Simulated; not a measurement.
# AlPH (doublet): wave-function methods side by side at distance Al1–H3 = 2.905 Å, 6-31G

How much of the correlation energy of AlPH (doublet) does each wave-function method recover here?

Method: 6-31G, core rule «outside noble gas», up to 10 orbitals frozen; program: unnamed code, Gaussian basis.

The runs, in order: UHF; CCSD(T) on ROHF; CCSD(T) on UHF; BCCD(T) on ROHF; CISD; CCSDT(Q) on ROHF; CCSDT(Q) on UHF; CISDTQ; CCSDTQ on ROHF; CASSCF and MRCISD+Q, 3 electrons in 3 orbitals; CASSCF and NEVPT2, 3 electrons in 3 orbitals; CASSCF and MRCISD+Q, 9 electrons in 9 orbitals; CASSCF and NEVPT2, 9 electrons in 9 orbitals; Full CI.

18 further runs of the same task are left out: 1 for a known fault of the program, 15 that didn't finish, 2 set aside as unsound or not needed.

### Step 1. The system

The geometry derives from a PBE0/def2-TZVP stationary point (not a proven minimum). One bond is set to the value named and the two fragments are kept rigid.

3 atoms, charge 0, spin multiplicity 2.

Atoms are counted from 1 here; the program's logs count them from 0.

Bond lengths: Al1–P2 2.144 Å.

In the tables R marks a restricted open-shell determinant and U an unrestricted one; 'pair' is the active space of 3 electrons in 3 orbitals; 'valence' is the active space of 9 electrons in 9 orbitals; energies count from the table's Hartree-Fock row.

### Step 2. UHF

in.yaml

```yaml
crystal:
  periodic: [false, false, false]
  atoms:
    - {symbol: Al, position_ang: [0.000000, 0.000000, -0.253600]}
    - {symbol: P, position_ang: [0.000000, 0.000000, -2.397800]}
    - {symbol: H, position_ang: [0.000000, 0.000000, 2.651400]}
basis:
  gaussian: {orbitals: 6-31G}
magnetization: {spin_polarized: true, initial_magnetization: 1}
hamiltonian: {xc: hf}
output: {orbitals: {seedname: orbitals}}
```

The run is started by

```
$ dft run in.yaml --threads 1 --pin off --events-out ev --progress --plain --max-ram 2393MiB
```

Standard output:

```text
Functional definition: HF
  name "HF"
  cite "Fock, Z. Phys. 61, 126 (1930) doi:10.1007/BF01340294"
  parent pbe
  exchange = exact_x
  correlation = 0
310 factors; integrals over basis functions are off by at most 1.3e-4 eV
mean field evaluation 1: about -15862.9477 eV, gradient 7.5e0 eV
mean field evaluation 2: about -15862.9499 eV, gradient 7.5e0 eV
mean field evaluation 4: about -15863.7491 eV, gradient 1.1e0 eV
mean field evaluation 8: about -15863.7836 eV, gradient 2.8e-1 eV
mean field evaluation 16: about -15863.8004 eV, gradient 5.6e-3 eV
mean field evaluation 32: about -15865.2378 eV, gradient 2.2e-5 eV
mean field evaluation 64: about -15864.7930 eV, gradient 2.5e0 eV
mean field evaluation 96: about -15865.2096 eV, gradient 2.4e-1 eV
mean field evaluation 128: about -15865.2393 eV, gradient 1.7e-2 eV
mean field evaluation 160: about -15861.4092 eV, gradient 4.5e0 eV
mean field evaluation 192: about -15865.1128 eV, gradient 5.6e-1 eV
mean field evaluation 224: about -15864.4261 eV, gradient 3.4e0 eV
mean field evaluation 256: about -15863.7872 eV, gradient 1.9e-1 eV
mean field evaluation 288: about -15864.2036 eV, gradient 5.4e-4 eV
mean field evaluation 320: about -15864.6209 eV, gradient 3.5e-3 eV
mean field -15865.24509759 eV, -583.0370034870 hartree, gradient 9.5e-6 eV, S^2 1.846331; 16 other end points of the search recorded, 0 dependent functions left out
reference -15865.24509759 eV, -583.0370034870 hartree; 15, 14 occupied and 13, 14 virtual orbitals, 310 factors
Total energy: -15865.24509759 eV, -583.0370034870 hartree
```

Wall time 0.87 s (1 thread of Arm Neoverse V2, shared host).

From the report: ⟨S²⟩ of the determinant 1.846 (pure doublet: 0.75). The determinant is far from a pure spin state, so its energy mixes those of several spin states (harmless only where they are near-degenerate, as at dissociation).

### Step 3. CCSD(T) on ROHF

in.yaml, as its differences from that of step 2:

```diff
@@ -8,4 +8,3 @@
   gaussian: {orbitals: 6-31G}
-magnetization: {spin_polarized: true, initial_magnetization: 1}
-hamiltonian: {xc: hf}
-output: {orbitals: {seedname: orbitals}}
+magnetization: {spin_polarized: false, initial_magnetization: 1}
+correlation: {method: ccsd_t, electrons: outside_noble_gas}
```

Launched as before.

Standard output (excerpt; [...] marks lines left out):

```text
Functional definition: HF
  name "HF"
  cite "Fock, Z. Phys. 61, 126 (1930) doi:10.1007/BF01340294"
  parent pbe
[...]
310 factors; integrals over basis functions are off by at most 1.3e-4 eV
[...]
mean field -15863.75523466 eV, -582.9822520344 hartree, gradient 5.8e-6 eV, S^2 0.750000; 11 other end points of the search recorded, 0 dependent functions left out
[...]
determinant -15863.75523466 eV, -582.9822520344 hartree, with singles and doubles -15867.57928564 eV, -583.1227833158 hartree
determinant -15863.47604602 eV, -582.9719920408 hartree, with singles and doubles -15866.80204303 eV, -583.0942201766 hartree
determinant -15863.41370665 eV, -582.9697011115 hartree, with singles and doubles -15866.91031980 eV, -583.0981992744 hartree
determinant -15863.29273544 eV, -582.9652555014 hartree, with singles and doubles -15865.64213868 eV, -583.0515944780 hartree
determinant -15862.79526798 eV, -582.9469739093 hartree, with singles and doubles -15867.35566712 eV, -583.1145654868 hartree
determinant -15863.75523466 eV, -582.9822520344 hartree, with singles and doubles -15867.59839309 eV, -583.1234855017 hartree
determinant -15862.79526798 eV, -582.9469739093 hartree, with singles and doubles -15867.60638601 eV, -583.1237792361 hartree
unrestricted determinant -15865.24509759 eV, -583.0370034870 hartree, S^2 1.8463
10 core orbitals not correlated: weight in the atoms' cores, before any rotation towards them, 1.000 or more for the frozen orbitals, at most 0.000 for the correlated occupied ones
reference -15863.75523466 eV, -582.9822520344 hartree; 5, 4 occupied and 13, 14 virtual orbitals, 310 factors
second order -2.67604130 eV of doubles, -0.00991100 eV of singles
cycle   1  -3.14557052 eV  change   -4.7e-1 eV  update   1.5e-1
[...]
cycle  20  -3.84315897 eV  change    3.5e-6 eV  update   9.4e-6
perturbative correction -0.24021348 eV, -0.0088276825 hartree
WARN: these amplitudes may be one of several solutions (largest doubles amplitude 0.39, level shift 0.05 eV)
Total energy: -15867.83860711 eV, -583.1323132039 hartree
```

Wall time 2.2 s (1 thread of Arm Neoverse V2, shared host).

From the report: correlation -4.0834 eV; T1 0.066; largest double amplitude 0.39. The report flags that the cluster equations may have other roots.

### Step 4. CCSD(T) on UHF

in.yaml, as its differences from that of step 3:

```diff
@@ -8,3 +8,3 @@
   gaussian: {orbitals: 6-31G}
-magnetization: {spin_polarized: false, initial_magnetization: 1}
+magnetization: {spin_polarized: true, initial_magnetization: 1}
 correlation: {method: ccsd_t, electrons: outside_noble_gas}
```

The command is unchanged.

Standard output (excerpt; [...] marks lines left out):

```text
Functional definition: HF
  name "HF"
  cite "Fock, Z. Phys. 61, 126 (1930) doi:10.1007/BF01340294"
  parent pbe
[...]
310 factors; integrals over basis functions are off by at most 1.3e-4 eV
[...]
mean field -15865.24509759 eV, -583.0370034870 hartree, gradient 2.9e-6 eV, S^2 1.846331; 30 other end points of the search recorded, 0 dependent functions left out
determinant -15865.24509759 eV, -583.0370034870 hartree, with singles and doubles -15867.53442973 eV, -583.1211348913 hartree
determinant -15865.23777325 eV, -583.0367343225 hartree, with singles and doubles -15867.58243752 eV, -583.1228991454 hartree
determinant -15865.04727253 eV, -583.0297335503 hartree, with singles and doubles -15867.38093078 eV, -583.1154939092 hartree
determinant -15864.96656545 eV, -583.0267676196 hartree, with singles and doubles -15866.84491643 eV, -583.0957957452 hartree
[...]
determinant -15865.24509759 eV, -583.0370034870 hartree, with singles and doubles -15867.64350782 eV, -583.1251434372 hartree
determinant -15865.23777325 eV, -583.0367343225 hartree, with singles and doubles -15867.64523669 eV, -583.1252069720 hartree
determinant -15865.04727253 eV, -583.0297335503 hartree, with singles and doubles -15867.50660410 eV, -583.1201123184 hartree
10 core orbitals not correlated: weight in the atoms' cores, before any rotation towards them, 1.000 or more for the frozen orbitals, at most 0.000 for the correlated occupied ones
reference -15865.23777325 eV, -583.0367343225 hartree; 5, 4 occupied and 13, 14 virtual orbitals, 310 factors
second order -1.72607580 eV of doubles, -0.00000000 eV of singles
cycle   1  -2.40746247 eV  change    9.7e-7 eV  update   2.8e-6
perturbative correction -0.12628290 eV, -0.0046408110 hartree
WARN: the results are in doubt because among natural orbitals full CI differs from the method by -0.098 eV
Total energy: -15867.77151862 eV, -583.1298477475 hartree
In doubt: among natural orbitals full CI differs from the method by -0.098 eV
```

Run time: 3.9 s. Hardware: 1 thread of Arm Neoverse V2, shared host.

From the report: ⟨S²⟩ of the determinant 1.710 (pure doublet: 0.75); correlation -2.5337 eV; T1 0.058; largest double amplitude 0.20. The determinant is far from a pure spin state, so its energy mixes those of several spin states (harmless only where they are near-degenerate, as at dissociation). The program marks this result as in doubt; its last lines say why.

### Step 5. BCCD(T) on ROHF

in.yaml, as its differences from that of step 4:

```diff
@@ -8,3 +8,3 @@
   gaussian: {orbitals: 6-31G}
-magnetization: {spin_polarized: true, initial_magnetization: 1}
-correlation: {method: ccsd_t, electrons: outside_noble_gas}
+magnetization: {spin_polarized: false, initial_magnetization: 1}
+correlation: {method: bccd_t, electrons: outside_noble_gas}
```

Same command.

Standard output (excerpt; [...] marks lines left out):

```text
Functional definition: HF
  name "HF"
  cite "Fock, Z. Phys. 61, 126 (1930) doi:10.1007/BF01340294"
  parent pbe
[...]
310 factors; integrals over basis functions are off by at most 1.3e-4 eV
[...]
mean field -15863.75523466 eV, -582.9822520344 hartree, gradient 5.8e-6 eV, S^2 0.750000; 11 other end points of the search recorded, 0 dependent functions left out
[...]
determinant -15863.75523466 eV, -582.9822520344 hartree, with singles and doubles -15867.57928564 eV, -583.1227833158 hartree
determinant -15863.47604602 eV, -582.9719920408 hartree, with singles and doubles -15866.80204303 eV, -583.0942201766 hartree
determinant -15863.41370665 eV, -582.9697011115 hartree, with singles and doubles -15866.91031980 eV, -583.0981992744 hartree
determinant -15863.29273544 eV, -582.9652555014 hartree, with singles and doubles -15865.64213868 eV, -583.0515944780 hartree
determinant -15862.79526798 eV, -582.9469739093 hartree, with singles and doubles -15867.35566712 eV, -583.1145654868 hartree
determinant -15863.75523466 eV, -582.9822520344 hartree, with singles and doubles -15867.59839309 eV, -583.1234855017 hartree
determinant -15862.79526798 eV, -582.9469739093 hartree, with singles and doubles -15867.60638601 eV, -583.1237792361 hartree
unrestricted determinant -15865.24509759 eV, -583.0370034870 hartree, S^2 1.8463
10 core orbitals not correlated: weight in the atoms' cores, before any rotation towards them, 1.000 or more for the frozen orbitals, at most 0.000 for the correlated occupied ones
reference -15863.75523466 eV, -582.9822520344 hartree; 5, 4 occupied and 13, 14 virtual orbitals, 310 factors
second order -2.67604130 eV of doubles, -0.00991100 eV of singles
cycle   1  -3.82764065 eV  change    1.6e-2 eV  update   5.5e-2
[...]
cycle  24  -3.85529248 eV  change    2.6e-6 eV  update   5.1e-6
perturbative correction -0.18289345 eV, -0.0067212105 hartree
WARN: these amplitudes may be one of several solutions (largest doubles amplitude 0.22, level shift 0.05 eV)
Total energy: -15867.79342060 eV, -583.1306526303 hartree
```

Wall time 2.4 s (1 thread of Arm Neoverse V2, shared host).

From the report: correlation -4.0382 eV; largest double amplitude 0.22. The report flags that the cluster equations may have other roots.

### Step 6. CISD

in.yaml, as its differences from that of step 5:

```diff
@@ -9,2 +9,2 @@
 magnetization: {spin_polarized: false, initial_magnetization: 1}
-correlation: {method: bccd_t, electrons: outside_noble_gas}
+correlation: {active_space: {ras: {orbitals: [4, 1, 13], electrons: 9, max_holes: 2, max_particles: 2}, fixed_orbitals: true}}
```

Launched as before.

Standard output:

```text
Functional definition: HF
  name "HF"
  cite "Fock, Z. Phys. 61, 126 (1930) doi:10.1007/BF01340294"
  parent pbe
  exchange = exact_x
  correlation = 0
310 factors; integrals over basis functions are off by at most 1.3e-4 eV
mean field evaluation 1: about -15862.9516 eV, gradient 1.0e1 eV
mean field evaluation 2: about -15862.9539 eV, gradient 1.0e1 eV
mean field evaluation 4: about -15863.7195 eV, gradient 1.9e0 eV
mean field evaluation 8: about -15863.7552 eV, gradient 2.9e-3 eV
mean field evaluation 16: about -15863.4160 eV, gradient 2.4e-1 eV
mean field evaluation 32: about -15862.1287 eV, gradient 6.4e0 eV
mean field evaluation 64: about -15863.4471 eV, gradient 1.6e0 eV
mean field evaluation 96: about -15862.9988 eV, gradient 5.2e0 eV
mean field -15863.75523466 eV, -582.9822520344 hartree, gradient 5.8e-6 eV, S^2 0.750000; 10 other end points of the search recorded, 0 dependent functions left out
reference -15863.75523466 eV, -582.9822520344 hartree; 15, 14 occupied and 13, 14 virtual orbitals, 310 factors
state -15867.19345590 eV, -583.1086043343 hartree
Total energy: -15867.19345590 eV, -583.1086043343 hartree
```

It took 0.87 s on 1 thread of Arm Neoverse V2, shared host.

From the report: 2,264 determinants.

### Step 7. CCSDT(Q) on ROHF

in.yaml, as its differences from that of step 6:

```diff
@@ -9,2 +9,2 @@
 magnetization: {spin_polarized: false, initial_magnetization: 1}
-correlation: {active_space: {ras: {orbitals: [4, 1, 13], electrons: 9, max_holes: 2, max_particles: 2}, fixed_orbitals: true}}
+correlation: {method: ccsdt_q, electrons: outside_noble_gas}
```

The command is unchanged.

Standard output (excerpt; [...] marks lines left out):

```text
Functional definition: HF
  name "HF"
  cite "Fock, Z. Phys. 61, 126 (1930) doi:10.1007/BF01340294"
  parent pbe
[...]
546 factors; integrals over basis functions are off by at most 6.9e-8 eV
[...]
mean field -15863.75530046 eV, -582.9822544524 hartree, gradient 6.4e-6 eV, S^2 0.750000; 11 other end points of the search recorded, 0 dependent functions left out
[...]
determinant -15863.75530046 eV, -582.9822544524 hartree, with singles and doubles -15867.57934286 eV, -583.1227854186 hartree
determinant -15863.47614224 eV, -582.9719955772 hartree, with singles and doubles -15866.80217498 eV, -583.0942250259 hartree
determinant -15863.41381448 eV, -582.9697050741 hartree, with singles and doubles -15866.91042626 eV, -583.0982031869 hartree
determinant -15863.29282181 eV, -582.9652586753 hartree, with singles and doubles -15865.64222534 eV, -583.0515976628 hartree
determinant -15862.79535291 eV, -582.9469770304 hartree, with singles and doubles -15867.35571534 eV, -583.1145672588 hartree
determinant -15863.75530046 eV, -582.9822544524 hartree, with singles and doubles -15867.59845237 eV, -583.1234876800 hartree
determinant -15862.79535291 eV, -582.9469770304 hartree, with singles and doubles -15867.60644137 eV, -583.1237812706 hartree
[...]
unrestricted determinant -15865.24518692 eV, -583.0370067699 hartree, S^2 1.8464
10 core orbitals not correlated: weight in the atoms' cores, before any rotation towards them, 1.000 or more for the frozen orbitals, at most 0.000 for the correlated occupied ones
reference -15863.75530046 eV, -582.9822544524 hartree; 5, 4 occupied and 13, 14 virtual orbitals, 546 factors
second order -2.67608466 eV of doubles, -0.00991062 eV of singles
cycle   1  -3.14557252 eV  change   -4.7e-1 eV  update   1.6e-1
[...]
cycle  35  -4.13811813 eV  change    1.5e-7 eV  update   4.5e-7
perturbative correction -0.01709048 eV, -0.0006280634 hartree
WARN: these amplitudes may be one of several solutions (largest doubles amplitude 0.44, level shift 0.05 eV)
Total energy: -15867.91050906 eV, -583.1349555521 hartree
```

Wall time 6 s (1 thread of Arm Neoverse V2, shared host).

From the report: correlation -4.1552 eV; T1 0.062; largest double amplitude 0.44. The report flags that the cluster equations may have other roots.

### Step 8. CCSDT(Q) on UHF

in.yaml, as its differences from that of step 7:

```diff
@@ -8,3 +8,3 @@
   gaussian: {orbitals: 6-31G}
-magnetization: {spin_polarized: false, initial_magnetization: 1}
+magnetization: {spin_polarized: true, initial_magnetization: 1}
 correlation: {method: ccsdt_q, electrons: outside_noble_gas}
```

The command is unchanged.

Standard output (excerpt; [...] marks lines left out):

```text
Functional definition: HF
  name "HF"
  cite "Fock, Z. Phys. 61, 126 (1930) doi:10.1007/BF01340294"
  parent pbe
[...]
546 factors; integrals over basis functions are off by at most 6.9e-8 eV
[...]
mean field -15865.24518692 eV, -583.0370067699 hartree, gradient 3.1e-6 eV, S^2 1.846358; 30 other end points of the search recorded, 0 dependent functions left out
determinant -15865.24518692 eV, -583.0370067699 hartree, with singles and doubles -15867.53449006 eV, -583.1211371087 hartree
determinant -15865.23785790 eV, -583.0367374333 hartree, with singles and doubles -15867.58251292 eV, -583.1229019159 hartree
determinant -15865.04735539 eV, -583.0297365951 hartree, with singles and doubles -15867.38100033 eV, -583.1154964652 hartree
determinant -15864.96665957 eV, -583.0267710784 hartree, with singles and doubles -15866.84500932 eV, -583.0957991586 hartree
[...]
determinant -15865.24518692 eV, -583.0370067699 hartree, with singles and doubles -15867.64357366 eV, -583.1251458569 hartree
determinant -15865.23785790 eV, -583.0367374333 hartree, with singles and doubles -15867.64530461 eV, -583.1252094682 hartree
determinant -15865.04735539 eV, -583.0297365951 hartree, with singles and doubles -15867.50666324 eV, -583.1201144917 hartree
10 core orbitals not correlated: weight in the atoms' cores, before any rotation towards them, 1.000 or more for the frozen orbitals, at most 0.000 for the correlated occupied ones
reference -15865.23785790 eV, -583.0367374333 hartree; 5, 4 occupied and 13, 14 virtual orbitals, 546 factors
second order -1.72609609 eV of doubles, -0.00000000 eV of singles
cycle   1  -2.00746694 eV  change   -2.8e-1 eV  update   1.1e-1
[...]
cycle   6  -2.65242861 eV  change   -3.0e-7 eV  update   8.3e-8
perturbative correction -0.02391108 eV, -0.0008787161 hartree
Total energy: -15867.91419759 eV, -583.1350911030 hartree
```

It took 12 s on 1 thread of Arm Neoverse V2, shared host.

From the report: ⟨S²⟩ of the determinant 1.710 (pure doublet: 0.75); correlation -2.6763 eV; T1 0.085; largest double amplitude 0.43. The determinant is far from a pure spin state, so its energy mixes those of several spin states (harmless only where they are near-degenerate, as at dissociation).

### Step 9. CISDTQ

in.yaml, as its differences from that of step 8:

```diff
@@ -8,3 +8,3 @@
   gaussian: {orbitals: 6-31G}
-magnetization: {spin_polarized: true, initial_magnetization: 1}
-correlation: {method: ccsdt_q, electrons: outside_noble_gas}
+magnetization: {spin_polarized: false, initial_magnetization: 1}
+correlation: {active_space: {ras: {orbitals: [4, 1, 13], electrons: 9, max_holes: 4, max_particles: 4}, fixed_orbitals: true}}
```

Launched as before.

Standard output:

```text
Functional definition: HF
  name "HF"
  cite "Fock, Z. Phys. 61, 126 (1930) doi:10.1007/BF01340294"
  parent pbe
  exchange = exact_x
  correlation = 0
310 factors; integrals over basis functions are off by at most 1.3e-4 eV
mean field evaluation 1: about -15862.9516 eV, gradient 1.0e1 eV
mean field evaluation 2: about -15862.9539 eV, gradient 1.0e1 eV
mean field evaluation 4: about -15863.7195 eV, gradient 1.9e0 eV
mean field evaluation 8: about -15863.7552 eV, gradient 2.9e-3 eV
mean field evaluation 16: about -15863.4160 eV, gradient 2.4e-1 eV
mean field evaluation 32: about -15862.1287 eV, gradient 6.4e0 eV
mean field evaluation 64: about -15863.4471 eV, gradient 1.6e0 eV
mean field evaluation 96: about -15862.9988 eV, gradient 5.2e0 eV
mean field -15863.75523466 eV, -582.9822520344 hartree, gradient 5.8e-6 eV, S^2 0.750000; 10 other end points of the search recorded, 0 dependent functions left out
reference -15863.75523466 eV, -582.9822520344 hartree; 15, 14 occupied and 13, 14 virtual orbitals, 310 factors
state -15867.86395844 eV, -583.1332448483 hartree
Total energy: -15867.86395844 eV, -583.1332448483 hartree
```

Run time: 8.5 s. Hardware: 1 thread of Arm Neoverse V2, shared host.

From the report: 257,642 determinants.

(Part 1 of 2 ends here.)
